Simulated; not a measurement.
**SiP+ (triplet): correlated methods under varied settings at distance Si1–P2 = 3.504 Å**

What do other methods and options give for SiP+ (triplet) at this geometry, and how long do they take?

Computed with an electronic-structure code, Gaussian basis. Level: the settings change from run to run.

20 further runs of the same task are left out: 2 for a known fault of the program, 17 that didn't finish, 1 set aside as unsound or not needed.

## (1) The system

The geometry derives from a PBE0/def2-TZVP stationary point (not a proven minimum). One bond is set to the value named and the two fragments are kept rigid.

2 atoms, charge 1, spin multiplicity 3.

Atoms are counted from 1 here; the program's logs count them from 0.

No contacts short enough for the rule that draws bonds.

## (2) NEVPT2(8,7)/6-31++G**

Contents of in.yaml:

```yaml
crystal:
  periodic: [false, false, false]
  atoms:
    - {symbol: Si, position_ang: [0.000000, 0.000000, 0.000000]}
    - {symbol: P, position_ang: [0.000000, 0.000000, 3.504000]}
basis:
  gaussian: {orbitals: "6-31++G**"}
total_charge: 1
magnetization: {spin_polarized: false, initial_magnetization: 2}
correlation: {method: sc_nevpt2, electrons: outside_noble_gas, active_space: {window: {electrons: 8, orbitals: 7}, states: [{multiplicity: 3, weights: [1, 0.5, 0.5, 1]}, {multiplicity: 5, weights: [1]}], root: 3}}
output: {forces: true}
```

Launch:

```sh
$ dft run in.yaml --threads 1 --pin off --events-out ev --progress --plain --max-ram 2393MiB
```

Log (excerpt; [...] marks lines left out):

```text
Functional definition: HF
  name "HF"
  cite "Fock, Z. Phys. 61, 126 (1930) doi:10.1007/BF01340294"
  parent pbe
[...]
655 factors; integrals over basis functions are off by at most 1.5e-7 eV
[...]
mean field -17121.16449847 eV, -629.1911901768 hartree, gradient 7.2e-7 eV, S^2 2.000000; 16 other end points of the search recorded, 0 dependent functions left out
reference -17121.16449847 eV, -629.1911901768 hartree; 15, 13 occupied and 31, 33 virtual orbitals, 655 factors
state -17123.08682004 eV, -629.2618341914 hartree
state -17123.03381748 eV, -629.2598863833 hartree
state -17121.64887009 eV, -629.2089905055 hartree
state -17121.62547629 eV, -629.2081307991 hartree
state -17123.08682004 eV, -629.2618341914 hartree; corrected -17125.50737706 eV, -629.3507880212 hartree
state -17123.03381748 eV, -629.2598863833 hartree; corrected -17125.41031161 eV, -629.3472209317 hartree
state -17121.64887009 eV, -629.2089905055 hartree; corrected -17124.13644104 eV, -629.3004070518 hartree
state -17121.62547629 eV, -629.2081307991 hartree; corrected -17124.11831152 eV, -629.2997408040 hartree
state -17123.07752728 eV, -629.2614926887 hartree
state -17123.07752728 eV, -629.2614926887 hartree; corrected -17125.45810988 eV, -629.3489774858 hartree
state -17123.03024229 eV, -629.2597549973 hartree
state -17122.87987208 eV, -629.2542289942 hartree
state -17121.64133574 eV, -629.2087136232 hartree
state -17121.59674811 eV, -629.2070750580 hartree
state -17123.03024229 eV, -629.2597549973 hartree; corrected -17125.39402947 eV, -629.3466225739 hartree
state -17122.87987208 eV, -629.2542289942 hartree; corrected -17125.37323173 eV, -629.3458582712 hartree
state -17121.64133574 eV, -629.2087136232 hartree; corrected -17124.04366294 eV, -629.2969975195 hartree
state -17121.59674811 eV, -629.2070750580 hartree; corrected -17123.98720771 eV, -629.2949228281 hartree
state -17123.08740227 eV, -629.2618555879 hartree
state -17123.08740227 eV, -629.2618555879 hartree; corrected -17125.44176082 eV, -629.3483766686 hartree
state -17123.08682004 eV, -629.2618341914 hartree; corrected -17125.50737706 eV, -629.3507880212 hartree
state -17123.03381748 eV, -629.2598863833 hartree; corrected -17125.41031161 eV, -629.3472209317 hartree
state -17121.64887009 eV, -629.2089905055 hartree; corrected -17124.13644104 eV, -629.3004070518 hartree
state -17121.62547629 eV, -629.2081307991 hartree; corrected -17124.11831152 eV, -629.2997408040 hartree
state -17123.07752728 eV, -629.2614926887 hartree; corrected -17125.45810988 eV, -629.3489774858 hartree
the orbitals are reached from a further start. From the first start the search ends at -17122.49372809 eV, -629.2400384641 hartree
[...]
Total energy: -17124.11831152 eV, -629.2997408040 hartree
Atom 0 at     0.000000     0.000000     0.000000 Å, force    -0.000000    -0.000000     0.918532 eV/Å
Atom 1 at     0.000000     0.000000     3.504000 Å, force     0.000000     0.000000    -0.918532 eV/Å
Dipole moment:    -0.000000    -0.000000    -0.463734 e Å
```

Run time: 13 s. Hardware: 1 thread of Arm Neoverse V2, shared host.

From the report: 296 determinants; active occupations (of the averaged states) 1.99, 1.97, 1.42, 0.90, 0.78, 0.75, 0.20.

## (3) CCSD(T) on ROHF/aug-cc-pVDZ

Contents of in.yaml:

```yaml
crystal:
  periodic: [false, false, false]
  atoms:
    - {symbol: Si, position_ang: [0.000000, 0.000000, 0.000000]}
    - {symbol: P, position_ang: [0.000000, 0.000000, 3.504000]}
basis:
  gaussian: {orbitals: aug-cc-pVDZ}
total_charge: 1
magnetization: {spin_polarized: false, initial_magnetization: 2}
hamiltonian: {pseudopotentials: {relativity: none}}
correlation: {method: ccsd_t, electrons: valence}
output: {forces: true}
```

Launched as before.

Log (excerpt; [...] marks lines left out):

```text
Functional definition: HF
  name "HF"
  cite "Fock, Z. Phys. 61, 126 (1930) doi:10.1007/BF01340294"
  parent pbe
[...]
560 factors; integrals over basis functions are off by at most 4.8e-4 eV
[...]
mean field -17122.29615961 eV, -629.2327779564 hartree, gradient 2.4e-6 eV, S^2 2.000000; 26 other end points of the search recorded, 0 dependent functions left out
[...]
determinant -17122.29615961 eV, -629.2327779564 hartree, with singles and doubles -17127.56694927 eV, -629.4264759040 hartree
determinant -17122.01462802 eV, -629.2224318615 hartree, with singles and doubles -17126.56723684 eV, -629.3897371495 hartree
determinant -17121.96256097 eV, -629.2205184325 hartree, with singles and doubles -17126.49025849 eV, -629.3869082476 hartree
determinant -17121.37568401 eV, -629.1989511020 hartree, with singles and doubles -17125.88176047 eV, -629.3645463578 hartree
[...]
determinant -17122.29615961 eV, -629.2327779564 hartree, with singles and doubles -17127.55279926 eV, -629.4259559004 hartree
unrestricted determinant -17123.87845490 eV, -629.2909262360 hartree, S^2 3.0150
10 core orbitals not correlated: weight in the atoms' cores, before any rotation towards them, 1.000 or more for the frozen orbitals, at most 0.000 for the correlated occupied ones
reference -17122.29615961 eV, -629.2327779564 hartree; 5, 3 occupied and 39, 41 virtual orbitals, 560 factors
second order -3.64859835 eV of doubles, -0.09577202 eV of singles
cycle   1  -5.25229021 eV  change    4.3e-3 eV  update   1.3e-2
[...]
cycle  18  -5.29163749 eV  change    1.4e-8 eV  update   3.5e-7
perturbative correction -0.26455694 eV, -0.0097222883 hartree
[...]
Total energy: -17127.85235404 eV, -629.4369643356 hartree
Atom 0 at     0.000000     0.000000     0.000000 Å, force     0.000000    -0.000000     0.789973 eV/Å
Atom 1 at     0.000000     0.000000     3.504000 Å, force    -0.000000    -0.000000    -0.789973 eV/Å
Dipole moment:    -0.000000    -0.000000    -1.265794 e Å
```

Wall time 21 s (1 thread of Arm Neoverse V2, shared host).

From the report: correlation -5.5562 eV; T1 0.127; largest double amplitude 0.25.

## (4) CASCI(4,7)/6-31G

Contents of in.yaml:

```yaml
crystal:
  periodic: [false, false, false]
  atoms:
    - {symbol: Si, position_ang: [0.000000, 0.000000, 0.000000]}
    - {symbol: P, position_ang: [0.000000, 0.000000, 3.504000]}
basis:
  gaussian: {orbitals: 6-31G}
total_charge: 1
magnetization: {spin_polarized: false, initial_magnetization: 2}
correlation: {active_space: {window: {electrons: 4, orbitals: 7}, fixed_orbitals: true}}
accuracy: high
scf: {lower_state_search: full}
```

The command is unchanged.

Log (excerpt; [...] marks lines left out):

```text
Functional definition: HF
  name "HF"
  cite "Fock, Z. Phys. 61, 126 (1930) doi:10.1007/BF01340294"
  parent pbe
[...]
496 factors; integrals over basis functions are off by at most 3.0e-9 eV
[...]
mean field -17121.00982810 eV, -629.1855061456 hartree, gradient 2.0e-8 eV, S^2 2.000000; 23 other end points of the search recorded, 0 dependent functions left out
reference -17121.00982810 eV, -629.1855061456 hartree; 15, 13 occupied and 11, 13 virtual orbitals, 496 factors
state -17122.36158144 eV, -629.2351821645 hartree
Total energy: -17122.36158144 eV, -629.2351821645 hartree
```

Run time: 1.2 s. Hardware: 1 thread of Arm Neoverse V2, shared host.

From the report: 112 determinants; active occupations 1.61, 1.00, 1.00, 0.38, 0.01, 0.01, 0.00.

## (5) MRCISD+Q(relaxed)(2,8)/def2-SVP

Contents of in.yaml:

```yaml
crystal:
  periodic: [false, false, false]
  atoms:
    - {symbol: Si, position_ang: [0.000000, 0.000000, 0.000000]}
    - {symbol: P, position_ang: [0.000000, 0.000000, 3.504000]}
basis:
  gaussian: {orbitals: def2-SVP}
total_charge: 1
magnetization: {spin_polarized: false, initial_magnetization: 2}
correlation: {method: fic_mrcisd_q_relaxed, electrons: outside_noble_gas, active_space: {window: {electrons: 2, orbitals: 8}}}
```

Launched as before.

Log (excerpt; [...] marks lines left out):

```text
Functional definition: HF
  name "HF"
  cite "Fock, Z. Phys. 61, 126 (1930) doi:10.1007/BF01340294"
  parent pbe
[...]
328 factors; integrals over basis functions are off by at most 2.3e-4 eV
[...]
mean field -17116.57493651 eV, -629.0225268856 hartree, gradient 2.6e-6 eV, S^2 2.000000; 15 other end points of the search recorded, 0 dependent functions left out
reference -17116.57493651 eV, -629.0225268856 hartree; 15, 13 occupied and 21, 23 virtual orbitals, 328 factors
state -17116.75923309 eV, -629.0292996601 hartree
contracted CI cycle   1: correlation 0.00000000 eV, 0.0000000000 hartree, residual 1.21e1 eV
contracted CI cycle   2: correlation -3.94438461 eV, -0.1449534609 hartree, residual 3.02e0 eV
contracted CI cycle   3: correlation -4.21692749 eV, -0.1549692271 hartree, residual 1.13e0 eV
[...]
contracted CI cycle  12: correlation -3.98593602 eV, -0.1464804471 hartree, residual 1.69e-2 eV
contracted CI cycle  13: correlation -3.98594629 eV, -0.1464808243 hartree, residual 9.45e-3 eV
contracted CI cycle  14: correlation -3.98594929 eV, -0.1464809347 hartree, residual 5.37e-3 eV
contracted CI cycle  15: correlation -3.98595031 eV, -0.1464809722 hartree, residual 2.51e-3 eV
contracted CI cycle  16: correlation -3.98595055 eV, -0.1464809808 hartree, residual 1.27e-3 eV
contracted CI cycle  17: correlation -3.98595061 eV, -0.1464809830 hartree, residual 6.37e-4 eV
contracted CI cycle  18: correlation -3.98595062 eV, -0.1464809835 hartree, residual 3.23e-4 eV
contracted CI cycle  19: correlation -3.98595062 eV, -0.1464809836 hartree, residual 1.41e-4 eV
state -17116.33033820 eV, -629.0135380635 hartree; corrected -17120.92050367 eV, -629.1822235330 hartree
state -17116.75923309 eV, -629.0292996601 hartree; corrected -17121.93938862 eV, -629.2196668645 hartree
Total energy: -17121.93938862 eV, -629.2196668645 hartree
```

Run time: 15 s. Hardware: 1 thread of Arm Neoverse V2, shared host.

From the report: 20 determinants; active occupations 1.00, 1.00, 0.00, 0.00, 0.00, 0.00, 0.00, 0.00.

## (6) CCSDT(Q) on ROHF/6-31G

Contents of in.yaml:

```yaml
crystal:
  periodic: [false, false, false]
  atoms:
    - {symbol: Si, position_ang: [0.000000, 0.000000, 0.000000]}
    - {symbol: P, position_ang: [0.000000, 0.000000, 3.504000]}
basis:
  gaussian: {orbitals: 6-31G}
total_charge: 1
magnetization: {spin_polarized: false, initial_magnetization: 2}
correlation: {method: ccsdt_q, electrons: all}
```

Same command.

Log (excerpt; [...] marks lines left out):

```text
Functional definition: HF
  name "HF"
  cite "Fock, Z. Phys. 61, 126 (1930) doi:10.1007/BF01340294"
  parent pbe
[...]
488 factors; integrals over basis functions are off by at most 4.4e-8 eV
[...]
mean field -17121.00982809 eV, -629.1855061450 hartree, gradient 6.1e-6 eV, S^2 2.000000; 27 other end points of the search recorded, 0 dependent functions left out
[...]
determinant -17121.00982809 eV, -629.1855061450 hartree, with singles and doubles -17124.13866790 eV, -629.3004888874 hartree
determinant -17120.76476783 eV, -629.1765003464 hartree, with singles and doubles -17122.90868436 eV, -629.2552878257 hartree
determinant -17120.71558789 eV, -629.1746930173 hartree, with singles and doubles -17122.83444883 eV, -629.2525597204 hartree
determinant -17120.16089285 eV, -629.1543083505 hartree, with singles and doubles -17122.22888052 eV, -629.2303054956 hartree
[...]
determinant -17117.91284640 eV, -629.0716941672 hartree, with singles and doubles -17120.12831300 eV, -629.1531110630 hartree
determinant -17117.53319148 eV, -629.0577421062 hartree, with singles and doubles -17119.70650676 eV, -629.1376099695 hartree
determinant -17117.52106196 eV, -629.0572963546 hartree, with singles and doubles -17119.45116804 eV, -629.1282264449 hartree
determinant -17121.00982809 eV, -629.1855061450 hartree, with singles and doubles -17124.12427361 eV, -629.2999599067 hartree
unrestricted determinant -17122.59393350 eV, -629.2437209452 hartree, S^2 2.9982
reference -17121.00982809 eV, -629.1855061450 hartree; 15, 13 occupied and 11, 13 virtual orbitals, 488 factors
second order -1.85302391 eV of doubles, -0.02811747 eV of singles
cycle   1  -2.32127469 eV  change   -5.4e-1 eV  update   1.3e-1
[...]
cycle  29  -3.21823804 eV  change    1.4e-6 eV  update   1.8e-6
perturbative correction -0.01326368 eV, -0.0004874314 hartree
WARN: these amplitudes may be one of several solutions (largest doubles amplitude 0.38, level shift 0.81 eV)
Total energy: -17124.24132981 eV, -629.3042616429 hartree
```

It took 41 s on 1 thread of Arm Neoverse V2, shared host; peak memory 1.1 GiB.

From the report: correlation -3.2315 eV; T1 0.055; largest double amplitude 0.38. The report flags that the cluster equations may have other roots.

## (7) All runs side by side

Where basis and cores are those of an earlier FCI/6-31G run (-17124.0555 eV), and the state is the same kind, the miss against it is given. † marks a result that the program doubts.

| level | correlated | functions | energy (eV) | from FCI (meV) | time |
| --- | --- | --- | --- | --- | --- |
| NEVPT2(8,7)/6-31++G** (excited root 3 of an average) | outside noble gas | 46 | -17124.1183 |  | 13 s |
| CCSD(T) on ROHF/aug-cc-pVDZ | valence | 54 | -17127.8524 |  | 21 s |
| CASCI(4,7)/6-31G |  | 26 | -17122.3616 | 1693.9 | 1.2 s |
| MRCISD+Q(relaxed)(2,8)/def2-SVP | outside noble gas | 36 | -17121.9394 |  | 15 s |
| CCSDT(Q) on ROHF/6-31G † | all | 26 | -17124.2413 |  | 41 s |

## (8) Outcome

| quantity | value |
| --- | --- |
| runs | 5 |
| quickest | CASCI(4,7)/6-31G, 1.2 s |
| slowest | CCSDT(Q) on ROHF/6-31G †, 41 s |

In words: Total energies in different bases, with other cores or another treatment of relativity can't be set against each other. CCSDT(Q) on ROHF/6-31G † took 33 times as long as CASCI(4,7)/6-31G; the jobs differ in more than the method. Hartree-Fock, CASSCF and CASCI lack dynamic correlation by design.
